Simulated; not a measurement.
# The cluster Li₃N: one molecule under many settings

How do the results and run time of the cluster Li₃N respond when the settings are drawn wide?

Program: an electronic-structure code, Gaussian basis. Level of theory: the settings change from run to run. These are calculated values, not measurements.

1 further run of the same task is left out (set aside as unsound or not needed). Runs told in other sessions of the task aren't counted.

## 1. The molecule

The structure was relaxed beforehand with PBE0-D4 in a triple-zeta def2 set.

4 atoms, charge 0, spin multiplicity 1.

Atoms are counted from 1 here; the program's logs count them from 0.

Bond lengths: Li1–N4 1.719 Å, Li2–N4 1.719 Å, Li3–N4 1.719 Å. Angles: Li1–N4–Li2 120.0°, Li1–N4–Li3 120.0°, Li2–N4–Li3 120.0°.

## 2. BHLYP/def2-TZVP

This run has charge +1, multiplicity 2.

Input file in.yaml:

```yaml
crystal:
  periodic: [false, false, false]
  atoms:
    - {symbol: Li, position_ang: [-0.574267, -0.342819, 1.583129]}
    - {symbol: Li, position_ang: [-1.114703, 0.222279, -1.289029]}
    - {symbol: Li, position_ang: [1.688337, 0.135981, -0.290972]}
    - {symbol: N, position_ang: [0.000644, -0.015441, -0.003138]}
basis:
  gaussian: {orbitals: def2-TZVP}
total_charge: 1
magnetization: {spin_polarized: true, initial_magnetization: 1}
hamiltonian: {xc: {name: BHLYP}}
output: {forces: true}
```

Started as:

```sh
dft run in.yaml --threads 4 --pin off --events-out ev --progress --plain --max-ram 3916MiB
```

Log:

```text
Functional definition: BHLYP
  name "BHLYP"
  cite "Becke, J. Chem. Phys. 98, 1372 (1993) doi:10.1063/1.464304"
  cite "Becke, Phys. Rev. A 38, 3098 (1988) doi:10.1103/PhysRevA.38.3098"
  cite "Lee, Yang & Parr, Phys. Rev. B 37, 785 (1988) doi:10.1103/PhysRevB.37.785"
  parameter a = 0.5
  exchange = (1 - a)*b88_x + a*exact_x
  correlation = lyp_c
556 factors; their error is unknown
mean field evaluation 1: about -2079.7853 eV, gradient 6.6e1 eV
mean field evaluation 2: about -2011.1596 eV, gradient 9.1e1 eV
mean field evaluation 4: about -2098.1766 eV, gradient 4.4e0 eV
mean field evaluation 8: about -2098.2874 eV, gradient 1.2e-1 eV
mean field evaluation 16: about -2098.2942 eV, gradient 2.3e-4 eV
mean field evaluation 32: about -2098.1916 eV, gradient 1.3e0 eV
mean field -2098.29419217 eV, -77.1108892873 hartree, gradient 3.6e-6 eV, S^2 0.754506; 2 other end points of the search recorded, 0 dependent functions left out
the calculation of the forces begins
reference -2098.29437797 eV, -77.1108961153 hartree; 8, 7 occupied and 65, 66 virtual orbitals, 556 factors
Total energy: -2098.29437797 eV, -77.1108961153 hartree
Atom 0 at    -0.574267    -0.342819     1.583129 Å, force    -0.350548    -0.220951     0.965423 eV/Å
Atom 1 at    -1.114703     0.222279    -1.289029 Å, force    -0.680776     0.124449    -0.790097 eV/Å
Atom 2 at     1.688337     0.135981    -0.290972 Å, force     1.032054     0.071684    -0.180080 eV/Å
Atom 3 at     0.000644    -0.015441    -0.003138 Å, force    -0.000730     0.024817     0.004754 eV/Å
Dipole moment:    -0.001533     0.036890     0.007495 e Å
```

Run time: 1.9 s. Hardware: 4 threads of Arm Neoverse V1, shared host.

Largest force 1.051 eV/Å, ⟨S²⟩ 0.755.

## 3. wB97X-V/6-31G

Options: multiplicity 3.

in.yaml, as its differences from that of step 2:

```diff
@@ -8,6 +8,5 @@
 basis:
-  gaussian: {orbitals: def2-TZVP}
-total_charge: 1
-magnetization: {spin_polarized: true, initial_magnetization: 1}
-hamiltonian: {xc: {name: BHLYP}}
+  gaussian: {orbitals: 6-31G}
+magnetization: {spin_polarized: true, initial_magnetization: 2}
+hamiltonian: {xc: {name: wB97X-V}}
 output: {forces: true}
```

The command is unchanged.

Log, cut to the lines that bear on the results:

```text
Functional definition: wB97X-V
  name "wB97X-V"
  cite "Mardirossian & Head-Gordon, Phys. Chem. Chem. Phys. 16, 9904 (2014) doi:10.1039/C3CP54374A"
  cite "Becke, J. Chem. Phys. 107, 8554 (1997) doi:10.1063/1.475007"
  cite "Vydrov & Van Voorhis, J. Chem. Phys. 133, 244103 (2010) doi:10.1063/1.3521275"
[...]
      + integral(e_c_pw_opposite_spin*poly(b97_u_opposite, cos0, cos1)) + vv10(b, c)
510 factors; integrals over basis functions are off by at most 5.9e-5 eV
219 factors; integrals over basis functions are off by at most 3.0e-5 eV
[...]
mean field -2100.42018695 eV, -77.1890181545 hartree, gradient 2.1e-5 eV, S^2 2.001800; 6 other end points of the search recorded, 0 dependent functions left out
[...]
reference -2100.42018812 eV, -77.1890181974 hartree; 9, 7 occupied and 27, 29 virtual orbitals, 510 factors
Total energy: -2100.42018812 eV, -77.1890181974 hartree
Atom 0 at    -0.574267    -0.342819     1.583129 Å, force    -0.492428    -0.284777     1.358318 eV/Å
Atom 1 at    -1.114703     0.222279    -1.289029 Å, force    -0.955354     0.199385    -1.102511 eV/Å
Atom 2 at     1.688337     0.135981    -0.290972 Å, force     1.445764     0.125426    -0.247409 eV/Å
Atom 3 at     0.000644    -0.015441    -0.003138 Å, force     0.002018    -0.040033    -0.008398 eV/Å
Dipole moment:     0.000108    -0.003302    -0.000469 e Å
```

Wall time 5.5 s (4 threads of Arm Neoverse V1, shared host).

Largest force 1.473 eV/Å, dipole 0.02 D, ⟨S²⟩ 2.002.

## 4. RPA/def2-SVP

Set apart from the defaults: relativity set to scalar.

in.yaml, as its differences from that of step 3:

```diff
@@ -8,5 +8,4 @@
 basis:
-  gaussian: {orbitals: 6-31G}
-magnetization: {spin_polarized: true, initial_magnetization: 2}
-hamiltonian: {xc: {name: wB97X-V}}
-output: {forces: true}
+  gaussian: {orbitals: def2-SVP}
+hamiltonian: {xc: {name: HF}, pseudopotentials: {relativity: scalar}}
+correlation: {method: rpa}
```

The command is unchanged.

Log:

```text
Functional definition: HF
  name "HF"
  cite "Fock, Z. Phys. 61, 126 (1930) doi:10.1007/BF01340294"
  parent pbe
  exchange = exact_x
  correlation = 0
527 factors; integrals over basis functions are off by at most 3.0e-4 eV
mean field evaluation 1: about -2072.0457 eV, gradient 7.5e1 eV
mean field evaluation 2: about -2072.0463 eV, gradient 7.5e1 eV
mean field evaluation 4: about -2074.3985 eV, gradient 6.7e1 eV
mean field evaluation 8: about -2087.1246 eV, gradient 1.2e0 eV
mean field evaluation 16: about -2085.8078 eV, gradient 4.4e0 eV
mean field evaluation 32: about -2082.0176 eV, gradient 1.0e0 eV
mean field -2087.12014428 eV, -76.7002506015 hartree, gradient 1.8e-6 eV, S^2 0.000000; 4 other end points of the search recorded, 0 dependent functions left out; unrestricted orbitals would lower it
1 core orbitals not correlated: weight in the atoms' cores, before any rotation towards them, 1.000 or more for the frozen orbitals, at most 0.000 for the correlated occupied ones
reference -2087.12014428 eV, -76.7002506015 hartree; 7, 7 occupied and 33, 33 virtual orbitals, 527 factors
Total energy: -2093.39798186 eV, -76.9309568773 hartree
Relativity: scalar
```

Run time: 0.25 s. Hardware: 4 threads of Arm Neoverse V1, shared host.

## 5. BLYP/6-31G

Set apart from the defaults: atoms shaken by 0.15 Å, D3(BJ) dispersion.

Input file in.yaml:

```yaml
crystal:
  periodic: [false, false, false]
  atoms:
    - {symbol: Li, position_ang: [-0.567290, -0.355948, 1.446904]}
    - {symbol: Li, position_ang: [-1.268363, 0.276549, -1.342719]}
    - {symbol: Li, position_ang: [1.722416, 0.236045, -0.295679]}
    - {symbol: N, position_ang: [0.234950, 0.075646, -0.147311]}
basis:
  gaussian: {orbitals: 6-31G}
hamiltonian: {xc: {name: BLYP}, dispersion: d3bj}
scf: {omitted_lower_state_checks: [starts]}
```

Launched as before.

Log, cut to the lines that bear on the results:

```text
Functional definition: BLYP
  name "BLYP"
  cite "Becke, Phys. Rev. A 38, 3098 (1988) doi:10.1103/PhysRevA.38.3098"
  cite "Lee, Yang & Parr, Phys. Rev. B 37, 785 (1988) doi:10.1103/PhysRevB.37.785"
[...]
510 factors; integrals over basis functions are off by at most 8.0e-5 eV
[...]
mean field -2101.71529240 eV, -77.2366124021 hartree, gradient 2.0e-5 eV, S^2 0.000000; 0 other end points of the search recorded, 0 dependent functions left out
reference -2101.71556815 eV, -77.2366225357 hartree; 8, 8 occupied and 28, 28 virtual orbitals, 510 factors
Total energy: -2101.89083449 eV, -77.2430634548 hartree
Checks for a lower state left out: starts
```

Wall time 0.4 s (4 threads of Arm Neoverse V1, shared host).

## 6. All runs side by side

```tsv
level	charge	multiplicity	geometry	functions	energy (eV)	time
BHLYP/def2-TZVP	1	2	relaxed	73	-2098.294	1.9 s
wB97X-V/6-31G	0	3	relaxed	36	-2100.420	5.5 s
RPA/def2-SVP	0	1	relaxed	41	-2093.398	0.25 s
BLYP/6-31G	0	1	shaken	36	-2101.891	0.4 s
```

## 7. Outcome

| quantity | value |
| --- | --- |
| runs | 4 |
| quickest | RPA/def2-SVP, 0.25 s |
| slowest | wB97X-V/6-31G, 5.5 s |

The runs differ in state or geometry as well as level, so their energies can't be set against each other. wB97X-V/6-31G took 22 times as long as RPA/def2-SVP. The jobs differ in tasks and options as well as level.
